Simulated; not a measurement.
# MgF (doublet): B3LYP, r2SCAN0 over a scan of the distance F1–Mg2, 6-31G

How well do these functionals follow the top wave-function level for MgF (doublet) over a scan of the distance F1–Mg2?

Computed with an electronic-structure code, Gaussian basis. Level: 6-31G, all electrons in the functionals.

Plan: B3LYP, r2SCAN0, at 1.379 Å; 1.599 Å; 1.764 Å; 1.933 Å; 2.114 Å; 2.479 Å; 2.768 Å; 3.232 Å; 3.959 Å; 4.675 Å; 6.092 Å.

28 further runs of the same task are left out: 14 for a known fault of the program, 9 that didn't finish, 5 set aside as unsound or not needed. Runs told in other sessions of the task aren't counted.

## Step 1: The geometry

The geometry derives from a PBE0/def2-TZVP stationary point (not a proven minimum). One bond is set to the value named and the two fragments are kept rigid.

2 atoms, charge 0, spin multiplicity 2.

Atoms are counted from 1 here; the program's logs count them from 0.

Bond lengths: F1–Mg2 1.764 Å.

No dispersion term is added. B3LYP takes the VWN-RPA correlation.

The geometry shown and the zero of energy belong to the point 1.764 Å. The yardstick, FCI, and other wave-function levels (R restricted, U unrestricted, valence and pair active spaces) come from earlier runs.

## Step 2: B3LYP, 1.379 Å

in.yaml

```yaml
crystal:
  periodic: [false, false, false]
  atoms:
    - {symbol: F, position_ang: [0.000000, 0.000000, 0.000000]}
    - {symbol: Mg, position_ang: [0.000000, 0.000000, 1.379000]}
basis:
  gaussian: {orbitals: 6-31G}
magnetization: {spin_polarized: true, initial_magnetization: 1}
hamiltonian: {xc: {name: B3LYP}}
```

The run is started by

```console
$ dft run in.yaml --threads 1 --pin off --events-out ev --progress --plain --max-ram 2393MiB
```

The log of the run:

```text
Functional definition: B3LYP
  name "B3LYP"
  cite "Stephens, Devlin, Chabalowski & Frisch, J. Phys. Chem. 98, 11623 (1994) doi:10.1021/j100096a001"
  cite "Becke, Phys. Rev. A 38, 3098 (1988) doi:10.1103/PhysRevA.38.3098"
  cite "Lee, Yang & Parr, Phys. Rev. B 37, 785 (1988) doi:10.1103/PhysRevB.37.785"
  cite "Vosko, Wilk & Nusair, Can. J. Phys. 58, 1200 (1980) doi:10.1139/p80-159"
  parameter a0 = 0.2
  parameter ax = 0.72
  parameter ac = 0.81
  exchange = (1 - a0 - ax)*slater_x + ax*b88_x + a0*exact_x
  correlation = (1 - ac)*vwn_rpa_c + ac*lyp_c
215 factors; integrals over basis functions are off by at most 1.8e-4 eV
mean field evaluation 1: about -8154.3153 eV, gradient 3.4e1 eV
mean field evaluation 2: about -8121.8883 eV, gradient 9.9e1 eV
mean field evaluation 4: about -8158.0695 eV, gradient 5.3e-1 eV
mean field evaluation 8: about -8158.1667 eV, gradient 2.9e-2 eV
mean field evaluation 16: about -8158.1668 eV, gradient 6.1e-5 eV
mean field -8158.16675778 eV, -299.8070985443 hartree, gradient 6.1e-5 eV, S^2 0.750430; 0 other end points of the search recorded, 0 dependent functions left out
reference -8158.16693726 eV, -299.8071051402 hartree; 11, 10 occupied and 11, 12 virtual orbitals, 215 factors
Total energy: -8158.16693726 eV, -299.8071051402 hartree
```

Run time: 0.49 s. Hardware: 1 thread of INTEL XEON PLATINUM 8581C at 2.30GHz, shared host.

From the report: ⟨S²⟩ of the determinant 0.750 (pure doublet: 0.75).

## Step 3: B3LYP, 1.599 Å

in.yaml, as its differences from that of step 2:

```diff
@@ -4,3 +4,3 @@
     - {symbol: F, position_ang: [0.000000, 0.000000, 0.000000]}
-    - {symbol: Mg, position_ang: [0.000000, 0.000000, 1.379000]}
+    - {symbol: Mg, position_ang: [0.000000, 0.000000, 1.599000]}
 basis:
```

Same command.

The log of the run, shortened:

```text
Functional definition: B3LYP
  name "B3LYP"
  cite "Stephens, Devlin, Chabalowski & Frisch, J. Phys. Chem. 98, 11623 (1994) doi:10.1021/j100096a001"
  cite "Becke, Phys. Rev. A 38, 3098 (1988) doi:10.1103/PhysRevA.38.3098"
  cite "Lee, Yang & Parr, Phys. Rev. B 37, 785 (1988) doi:10.1103/PhysRevB.37.785"
  cite "Vosko, Wilk & Nusair, Can. J. Phys. 58, 1200 (1980) doi:10.1139/p80-159"
[...]
213 factors; integrals over basis functions are off by at most 2.4e-4 eV
[...]
mean field -8161.16155171 eV, -299.9171551913 hartree, gradient 7.6e-6 eV, S^2 0.750563; 0 other end points of the search recorded, 0 dependent functions left out
reference -8161.16173350 eV, -299.9171618721 hartree; 11, 10 occupied and 11, 12 virtual orbitals, 213 factors
Total energy: -8161.16173350 eV, -299.9171618721 hartree
```

Run time: 0.45 s. Hardware: 1 thread of INTEL XEON PLATINUM 8581C at 2.30GHz, shared host.

From the report: ⟨S²⟩ of the determinant 0.751 (pure doublet: 0.75).

## Step 4: B3LYP, 1.764 Å

in.yaml, as its differences from that of step 3:

```diff
@@ -4,3 +4,3 @@
     - {symbol: F, position_ang: [0.000000, 0.000000, 0.000000]}
-    - {symbol: Mg, position_ang: [0.000000, 0.000000, 1.599000]}
+    - {symbol: Mg, position_ang: [0.000000, 0.000000, 1.763800]}
 basis:
```

Launched as before.

The log of the run, shortened:

```text
Functional definition: B3LYP
  name "B3LYP"
  cite "Stephens, Devlin, Chabalowski & Frisch, J. Phys. Chem. 98, 11623 (1994) doi:10.1021/j100096a001"
  cite "Becke, Phys. Rev. A 38, 3098 (1988) doi:10.1103/PhysRevA.38.3098"
  cite "Lee, Yang & Parr, Phys. Rev. B 37, 785 (1988) doi:10.1103/PhysRevB.37.785"
  cite "Vosko, Wilk & Nusair, Can. J. Phys. 58, 1200 (1980) doi:10.1139/p80-159"
[...]
212 factors; integrals over basis functions are off by at most 2.9e-4 eV
[...]
mean field -8161.62092897 eV, -299.9340369944 hartree, gradient 2.6e-5 eV, S^2 0.750712; 0 other end points of the search recorded, 0 dependent functions left out
reference -8161.62111219 eV, -299.9340437276 hartree; 11, 10 occupied and 11, 12 virtual orbitals, 212 factors
Total energy: -8161.62111219 eV, -299.9340437276 hartree
```

Run time: 0.48 s. Hardware: 1 thread of INTEL XEON PLATINUM 8581C at 2.30GHz, shared host.

From the report: ⟨S²⟩ of the determinant 0.751 (pure doublet: 0.75).

## Step 5: B3LYP, 1.933 Å

in.yaml, as its differences from that of step 4:

```diff
@@ -4,3 +4,3 @@
     - {symbol: F, position_ang: [0.000000, 0.000000, 0.000000]}
-    - {symbol: Mg, position_ang: [0.000000, 0.000000, 1.763800]}
+    - {symbol: Mg, position_ang: [0.000000, 0.000000, 1.933000]}
 basis:
```

Same command.

The log of the run, shortened:

```text
Functional definition: B3LYP
  name "B3LYP"
  cite "Stephens, Devlin, Chabalowski & Frisch, J. Phys. Chem. 98, 11623 (1994) doi:10.1021/j100096a001"
  cite "Becke, Phys. Rev. A 38, 3098 (1988) doi:10.1103/PhysRevA.38.3098"
  cite "Lee, Yang & Parr, Phys. Rev. B 37, 785 (1988) doi:10.1103/PhysRevB.37.785"
  cite "Vosko, Wilk & Nusair, Can. J. Phys. 58, 1200 (1980) doi:10.1139/p80-159"
[...]
212 factors; integrals over basis functions are off by at most 3.5e-4 eV
[...]
mean field -8161.46654446 eV, -299.9283634682 hartree, gradient 7.1e-5 eV, S^2 0.750990; 0 other end points of the search recorded, 0 dependent functions left out
reference -8161.46672890 eV, -299.9283702464 hartree; 11, 10 occupied and 11, 12 virtual orbitals, 212 factors
Total energy: -8161.46672890 eV, -299.9283702464 hartree
```

Run time: 0.45 s. Hardware: 1 thread of INTEL XEON PLATINUM 8581C at 2.30GHz, shared host.

From the report: ⟨S²⟩ of the determinant 0.751 (pure doublet: 0.75).

From 1.764 Å: +14.9 kJ/mol.

## Step 6: B3LYP, 2.114 Å

in.yaml, as its differences from that of step 5:

```diff
@@ -4,3 +4,3 @@
     - {symbol: F, position_ang: [0.000000, 0.000000, 0.000000]}
-    - {symbol: Mg, position_ang: [0.000000, 0.000000, 1.933000]}
+    - {symbol: Mg, position_ang: [0.000000, 0.000000, 2.114000]}
 basis:
```

Same command.

The log of the run, shortened:

```text
Functional definition: B3LYP
  name "B3LYP"
  cite "Stephens, Devlin, Chabalowski & Frisch, J. Phys. Chem. 98, 11623 (1994) doi:10.1021/j100096a001"
  cite "Becke, Phys. Rev. A 38, 3098 (1988) doi:10.1103/PhysRevA.38.3098"
  cite "Lee, Yang & Parr, Phys. Rev. B 37, 785 (1988) doi:10.1103/PhysRevB.37.785"
  cite "Vosko, Wilk & Nusair, Can. J. Phys. 58, 1200 (1980) doi:10.1139/p80-159"
[...]
210 factors; integrals over basis functions are off by at most 4.0e-4 eV
[...]
mean field -8161.01405432 eV, -299.9117347621 hartree, gradient 1.8e-5 eV, S^2 0.751701; 0 other end points of the search recorded, 0 dependent functions left out
reference -8161.01424004 eV, -299.9117415873 hartree; 11, 10 occupied and 11, 12 virtual orbitals, 210 factors
Total energy: -8161.01424004 eV, -299.9117415873 hartree
```

Wall time 0.45 s (1 thread of INTEL XEON PLATINUM 8581C at 2.30GHz, shared host).

From the report: ⟨S²⟩ of the determinant 0.752 (pure doublet: 0.75).

From 1.764 Å: +58.6 kJ/mol.

## Step 7: B3LYP, 2.479 Å

in.yaml, as its differences from that of step 6:

```diff
@@ -4,3 +4,3 @@
     - {symbol: F, position_ang: [0.000000, 0.000000, 0.000000]}
-    - {symbol: Mg, position_ang: [0.000000, 0.000000, 2.114000]}
+    - {symbol: Mg, position_ang: [0.000000, 0.000000, 2.479000]}
 basis:
```

Same command.

The log of the run, shortened:

```text
Functional definition: B3LYP
  name "B3LYP"
  cite "Stephens, Devlin, Chabalowski & Frisch, J. Phys. Chem. 98, 11623 (1994) doi:10.1021/j100096a001"
  cite "Becke, Phys. Rev. A 38, 3098 (1988) doi:10.1103/PhysRevA.38.3098"
  cite "Lee, Yang & Parr, Phys. Rev. B 37, 785 (1988) doi:10.1103/PhysRevB.37.785"
  cite "Vosko, Wilk & Nusair, Can. J. Phys. 58, 1200 (1980) doi:10.1139/p80-159"
[...]
209 factors; integrals over basis functions are off by at most 2.3e-4 eV
[...]
mean field -8159.94114335 eV, -299.8723060113 hartree, gradient 1.7e-5 eV, S^2 0.758896; 1 other end points of the search recorded, 0 dependent functions left out
reference -8159.94132607 eV, -299.8723127262 hartree; 11, 10 occupied and 11, 12 virtual orbitals, 209 factors
Total energy: -8159.94132607 eV, -299.8723127262 hartree
```

It took 0.54 s on 1 thread of INTEL XEON PLATINUM 8581C at 2.30GHz, shared host.

From the report: ⟨S²⟩ of the determinant 0.759 (pure doublet: 0.75).

From 1.764 Å: +162.1 kJ/mol.

## Step 8: B3LYP, 2.768 Å

in.yaml, as its differences from that of step 7:

```diff
@@ -4,3 +4,3 @@
     - {symbol: F, position_ang: [0.000000, 0.000000, 0.000000]}
-    - {symbol: Mg, position_ang: [0.000000, 0.000000, 2.479000]}
+    - {symbol: Mg, position_ang: [0.000000, 0.000000, 2.768000]}
 basis:
```

Launched as before.

The log of the run, shortened:

```text
Functional definition: B3LYP
  name "B3LYP"
  cite "Stephens, Devlin, Chabalowski & Frisch, J. Phys. Chem. 98, 11623 (1994) doi:10.1021/j100096a001"
  cite "Becke, Phys. Rev. A 38, 3098 (1988) doi:10.1103/PhysRevA.38.3098"
  cite "Lee, Yang & Parr, Phys. Rev. B 37, 785 (1988) doi:10.1103/PhysRevB.37.785"
  cite "Vosko, Wilk & Nusair, Can. J. Phys. 58, 1200 (1980) doi:10.1139/p80-159"
[...]
209 factors; integrals over basis functions are off by at most 2.7e-4 eV
[...]
mean field -8159.26719325 eV, -299.8475388020 hartree, gradient 2.1e-5 eV, S^2 0.771352; 1 other end points of the search recorded, 0 dependent functions left out
reference -8159.26736947 eV, -299.8475452778 hartree; 11, 10 occupied and 11, 12 virtual orbitals, 209 factors
Total energy: -8159.26736947 eV, -299.8475452778 hartree
```

It took 0.54 s on 1 thread of INTEL XEON PLATINUM 8581C at 2.30GHz, shared host.

From the report: ⟨S²⟩ of the determinant 0.771 (pure doublet: 0.75).

From 1.764 Å: +227.1 kJ/mol.

## Step 9: B3LYP, 3.232 Å

in.yaml, as its differences from that of step 8:

```diff
@@ -4,3 +4,3 @@
     - {symbol: F, position_ang: [0.000000, 0.000000, 0.000000]}
-    - {symbol: Mg, position_ang: [0.000000, 0.000000, 2.768000]}
+    - {symbol: Mg, position_ang: [0.000000, 0.000000, 3.232000]}
 basis:
```

The command is unchanged.

The log of the run, shortened:

```text
Functional definition: B3LYP
  name "B3LYP"
  cite "Stephens, Devlin, Chabalowski & Frisch, J. Phys. Chem. 98, 11623 (1994) doi:10.1021/j100096a001"
  cite "Becke, Phys. Rev. A 38, 3098 (1988) doi:10.1103/PhysRevA.38.3098"
  cite "Lee, Yang & Parr, Phys. Rev. B 37, 785 (1988) doi:10.1103/PhysRevB.37.785"
  cite "Vosko, Wilk & Nusair, Can. J. Phys. 58, 1200 (1980) doi:10.1139/p80-159"
[...]
207 factors; integrals over basis functions are off by at most 5.2e-4 eV
[...]
mean field -8158.62538700 eV, -299.8239528574 hartree, gradient 1.1e-6 eV, S^2 0.772812; 1 other end points of the search recorded, 0 dependent functions left out
reference -8158.62557048 eV, -299.8239596002 hartree; 11, 10 occupied and 11, 12 virtual orbitals, 207 factors
Total energy: -8158.62557048 eV, -299.8239596002 hartree
```

It took 0.72 s on 1 thread of INTEL XEON PLATINUM 8581C at 2.30GHz, shared host.

From the report: ⟨S²⟩ of the determinant 0.773 (pure doublet: 0.75).

From 1.764 Å: +289.0 kJ/mol.

## Step 10: B3LYP, 3.959 Å

in.yaml, as its differences from that of step 9:

```diff
@@ -4,3 +4,3 @@
     - {symbol: F, position_ang: [0.000000, 0.000000, 0.000000]}
-    - {symbol: Mg, position_ang: [0.000000, 0.000000, 3.232000]}
+    - {symbol: Mg, position_ang: [0.000000, 0.000000, 3.959000]}
 basis:
```

The command is unchanged.

The log of the run, shortened:

```text
Functional definition: B3LYP
  name "B3LYP"
  cite "Stephens, Devlin, Chabalowski & Frisch, J. Phys. Chem. 98, 11623 (1994) doi:10.1021/j100096a001"
  cite "Becke, Phys. Rev. A 38, 3098 (1988) doi:10.1103/PhysRevA.38.3098"
  cite "Lee, Yang & Parr, Phys. Rev. B 37, 785 (1988) doi:10.1103/PhysRevB.37.785"
  cite "Vosko, Wilk & Nusair, Can. J. Phys. 58, 1200 (1980) doi:10.1139/p80-159"
[...]
207 factors; integrals over basis functions are off by at most 4.1e-4 eV
[...]
mean field -8158.19214121 eV, -299.8080313681 hartree, gradient 2.4e-6 eV, S^2 0.759830; 1 other end points of the search recorded, 0 dependent functions left out
reference -8158.19232862 eV, -299.8080382553 hartree; 11, 10 occupied and 11, 12 virtual orbitals, 207 factors
Total energy: -8158.19232862 eV, -299.8080382553 hartree
```

Run time: 0.75 s. Hardware: 1 thread of INTEL XEON PLATINUM 8581C at 2.30GHz, shared host.

From the report: ⟨S²⟩ of the determinant 0.760 (pure doublet: 0.75).

From 1.764 Å: +330.8 kJ/mol.

## Step 11: B3LYP, 4.675 Å

in.yaml, as its differences from that of step 10:

```diff
@@ -4,3 +4,3 @@
     - {symbol: F, position_ang: [0.000000, 0.000000, 0.000000]}
-    - {symbol: Mg, position_ang: [0.000000, 0.000000, 3.959000]}
+    - {symbol: Mg, position_ang: [0.000000, 0.000000, 4.675000]}
 basis:
```

The command is unchanged.

The log of the run, shortened:

```text
Functional definition: B3LYP
  name "B3LYP"
  cite "Stephens, Devlin, Chabalowski & Frisch, J. Phys. Chem. 98, 11623 (1994) doi:10.1021/j100096a001"
  cite "Becke, Phys. Rev. A 38, 3098 (1988) doi:10.1103/PhysRevA.38.3098"
  cite "Lee, Yang & Parr, Phys. Rev. B 37, 785 (1988) doi:10.1103/PhysRevB.37.785"
  cite "Vosko, Wilk & Nusair, Can. J. Phys. 58, 1200 (1980) doi:10.1139/p80-159"
[...]
207 factors; integrals over basis functions are off by at most 3.6e-4 eV
[...]
mean field -8158.01483573 eV, -299.8015155119 hartree, gradient 5.9e-6 eV, S^2 0.753928; 4 other end points of the search recorded, 0 dependent functions left out
reference -8158.01501812 eV, -299.8015222147 hartree; 11, 10 occupied and 11, 12 virtual orbitals, 207 factors
Total energy: -8158.01501812 eV, -299.8015222147 hartree
```

Wall time 1.9 s (1 thread of INTEL XEON PLATINUM 8581C at 2.30GHz, shared host).

From the report: ⟨S²⟩ of the determinant 0.754 (pure doublet: 0.75).

From 1.764 Å: +347.9 kJ/mol.

## Step 12: B3LYP, 6.092 Å

in.yaml, as its differences from that of step 11:

```diff
@@ -4,3 +4,3 @@
     - {symbol: F, position_ang: [0.000000, 0.000000, 0.000000]}
-    - {symbol: Mg, position_ang: [0.000000, 0.000000, 4.675000]}
+    - {symbol: Mg, position_ang: [0.000000, 0.000000, 6.092000]}
 basis:
```

Same command.

The log of the run, shortened:

```text
Functional definition: B3LYP
  name "B3LYP"
  cite "Stephens, Devlin, Chabalowski & Frisch, J. Phys. Chem. 98, 11623 (1994) doi:10.1021/j100096a001"
  cite "Becke, Phys. Rev. A 38, 3098 (1988) doi:10.1103/PhysRevA.38.3098"
  cite "Lee, Yang & Parr, Phys. Rev. B 37, 785 (1988) doi:10.1103/PhysRevB.37.785"
  cite "Vosko, Wilk & Nusair, Can. J. Phys. 58, 1200 (1980) doi:10.1139/p80-159"
[...]
207 factors; integrals over basis functions are off by at most 1.3e-4 eV
[...]
mean field -8157.89336653 eV, -299.7970516014 hartree, gradient 7.6e-6 eV, S^2 0.751185; 4 other end points of the search recorded, 0 dependent functions left out
reference -8157.89354863 eV, -299.7970582932 hartree; 11, 10 occupied and 11, 12 virtual orbitals, 207 factors
Total energy: -8157.89354863 eV, -299.7970582932 hartree
```

Run time: 1.7 s. Hardware: 1 thread of INTEL XEON PLATINUM 8581C at 2.30GHz, shared host.

From the report: ⟨S²⟩ of the determinant 0.751 (pure doublet: 0.75).

From 1.764 Å: +359.7 kJ/mol.

## Step 13: r2SCAN0, 1.379 Å

in.yaml

```yaml
crystal:
  periodic: [false, false, false]
  atoms:
    - {symbol: F, position_ang: [0.000000, 0.000000, 0.000000]}
    - {symbol: Mg, position_ang: [0.000000, 0.000000, 1.379000]}
basis:
  gaussian: {orbitals: 6-31G}
magnetization: {spin_polarized: true, initial_magnetization: 1}
hamiltonian: {xc: {name: r2SCAN0}}
```

The command is unchanged.

The log of the run, shortened:

```text
Functional definition: r2SCAN0
  name "r2SCAN0"
  cite "Bursch, Neugebauer, Ehlert & Grimme, J. Chem. Phys. 156, 134105 (2022) doi:10.1063/5.0086040"
  cite "Furness, Kaplan, Ning, Perdew & Sun, J. Phys. Chem. Lett. 11, 8208 (2020) doi:10.1021/acs.jpclett.0c02405"
  cite "Furness, Kaplan, Ning, Perdew & Sun, J. Phys. Chem. Lett. 11, 9248 (2020) doi:10.1021/acs.jpclett.0c03077"
  parent r2scan
[...]
215 factors; integrals over basis functions are off by at most 1.8e-4 eV
[...]
mean field -8155.41602769 eV, -299.7060110782 hartree, gradient 7.1e-5 eV, S^2 0.750690; 0 other end points of the search recorded, 0 dependent functions left out
reference -8155.41604486 eV, -299.7060117091 hartree; 11, 10 occupied and 11, 12 virtual orbitals, 215 factors
Total energy: -8155.41604486 eV, -299.7060117091 hartree
```

It took 0.99 s on 1 thread of INTEL XEON PLATINUM 8581C at 2.30GHz, shared host.

From the report: ⟨S²⟩ of the determinant 0.751 (pure doublet: 0.75).

## Step 14: r2SCAN0, 1.599 Å

in.yaml, as its differences from that of step 13:

```diff
@@ -4,3 +4,3 @@
     - {symbol: F, position_ang: [0.000000, 0.000000, 0.000000]}
-    - {symbol: Mg, position_ang: [0.000000, 0.000000, 1.379000]}
+    - {symbol: Mg, position_ang: [0.000000, 0.000000, 1.599000]}
 basis:
```

Launched as before.

The log of the run, shortened:

```text
Functional definition: r2SCAN0
  name "r2SCAN0"
  cite "Bursch, Neugebauer, Ehlert & Grimme, J. Chem. Phys. 156, 134105 (2022) doi:10.1063/5.0086040"
  cite "Furness, Kaplan, Ning, Perdew & Sun, J. Phys. Chem. Lett. 11, 8208 (2020) doi:10.1021/acs.jpclett.0c02405"
  cite "Furness, Kaplan, Ning, Perdew & Sun, J. Phys. Chem. Lett. 11, 9248 (2020) doi:10.1021/acs.jpclett.0c03077"
  parent r2scan
[...]
213 factors; integrals over basis functions are off by at most 2.4e-4 eV
[...]
mean field -8158.37279516 eV, -299.8146702783 hartree, gradient 1.5e-5 eV, S^2 0.750869; 0 other end points of the search recorded, 0 dependent functions left out
reference -8158.37281308 eV, -299.8146709370 hartree; 11, 10 occupied and 11, 12 virtual orbitals, 213 factors
Total energy: -8158.37281308 eV, -299.8146709370 hartree
```

Wall time 0.99 s (1 thread of INTEL XEON PLATINUM 8581C at 2.30GHz, shared host).

From the report: ⟨S²⟩ of the determinant 0.751 (pure doublet: 0.75).

## Step 15: r2SCAN0, 1.764 Å

in.yaml, as its differences from that of step 14:

```diff
@@ -4,3 +4,3 @@
     - {symbol: F, position_ang: [0.000000, 0.000000, 0.000000]}
-    - {symbol: Mg, position_ang: [0.000000, 0.000000, 1.599000]}
+    - {symbol: Mg, position_ang: [0.000000, 0.000000, 1.763800]}
 basis:
```

Same command.

The log of the run, shortened:

```text
Functional definition: r2SCAN0
  name "r2SCAN0"
  cite "Bursch, Neugebauer, Ehlert & Grimme, J. Chem. Phys. 156, 134105 (2022) doi:10.1063/5.0086040"
  cite "Furness, Kaplan, Ning, Perdew & Sun, J. Phys. Chem. Lett. 11, 8208 (2020) doi:10.1021/acs.jpclett.0c02405"
  cite "Furness, Kaplan, Ning, Perdew & Sun, J. Phys. Chem. Lett. 11, 9248 (2020) doi:10.1021/acs.jpclett.0c03077"
  parent r2scan
[...]
212 factors; integrals over basis functions are off by at most 2.9e-4 eV
[...]
mean field -8158.79335420 eV, -299.8301255381 hartree, gradient 2.3e-5 eV, S^2 0.751019; 0 other end points of the search recorded, 0 dependent functions left out
reference -8158.79337246 eV, -299.8301262093 hartree; 11, 10 occupied and 11, 12 virtual orbitals, 212 factors
Total energy: -8158.79337246 eV, -299.8301262093 hartree
```

Run time: 0.96 s. Hardware: 1 thread of INTEL XEON PLATINUM 8581C at 2.30GHz, shared host.

From the report: ⟨S²⟩ of the determinant 0.751 (pure doublet: 0.75).

## Step 16: r2SCAN0, 1.933 Å

in.yaml, as its differences from that of step 15:

```diff
@@ -4,3 +4,3 @@
     - {symbol: F, position_ang: [0.000000, 0.000000, 0.000000]}
-    - {symbol: Mg, position_ang: [0.000000, 0.000000, 1.763800]}
+    - {symbol: Mg, position_ang: [0.000000, 0.000000, 1.933000]}
 basis:
```

The command is unchanged.

The log of the run, shortened:

```text
Functional definition: r2SCAN0
  name "r2SCAN0"
  cite "Bursch, Neugebauer, Ehlert & Grimme, J. Chem. Phys. 156, 134105 (2022) doi:10.1063/5.0086040"
  cite "Furness, Kaplan, Ning, Perdew & Sun, J. Phys. Chem. Lett. 11, 8208 (2020) doi:10.1021/acs.jpclett.0c02405"
  cite "Furness, Kaplan, Ning, Perdew & Sun, J. Phys. Chem. Lett. 11, 9248 (2020) doi:10.1021/acs.jpclett.0c03077"
  parent r2scan
[...]
212 factors; integrals over basis functions are off by at most 3.5e-4 eV
[...]
mean field -8158.59976963 eV, -299.8230114363 hartree, gradient 3.6e-5 eV, S^2 0.751241; 0 other end points of the search recorded, 0 dependent functions left out
reference -8158.59978805 eV, -299.8230121132 hartree; 11, 10 occupied and 11, 12 virtual orbitals, 212 factors
Total energy: -8158.59978805 eV, -299.8230121132 hartree
```

It took 0.99 s on 1 thread of INTEL XEON PLATINUM 8581C at 2.30GHz, shared host.

From the report: ⟨S²⟩ of the determinant 0.751 (pure doublet: 0.75).

From 1.764 Å: +18.7 kJ/mol.

[end of part 1 of 2]

Hardware for the timed runs behind this: one thread of Intel Xeon Platinum 8581C. The machines were shared, and the program was a development build.
